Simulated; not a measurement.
We consider rutile TiO2, described by PBE (plane waves, PAW).

Total energies, extrapolated to zero smearing (they compare only within this program, potentials and cutoff; free atoms with spin allowed, lowest state found: O with a moment of 2 μB, Ti with 4 μB, a quintet, whereas the real Ti atom's ground state is a triplet):

```
system                energy (eV/atom)
--------------------  ----------------
rutile TiO2, relaxed        -1212.8880
free Ti atom                -2494.3873
free O atom                  -561.8508
```

Question: Work out the cohesive energy per atom.

Answer: E_coh = [1 × (-2494.3873) + 2 × (-561.8508)]/3 − (-1212.8880) = 6.86 eV/atom. The reference value is 6.67 eV/atom (measured, source: including zero-point vibrations (Debye, 530 K); free atoms averaged over J; as tabulated in Rościszewski et al. (1998), arXiv:cond-mat/9804139), a difference of +0.19 eV/atom.

The PAW data were made under PBE.
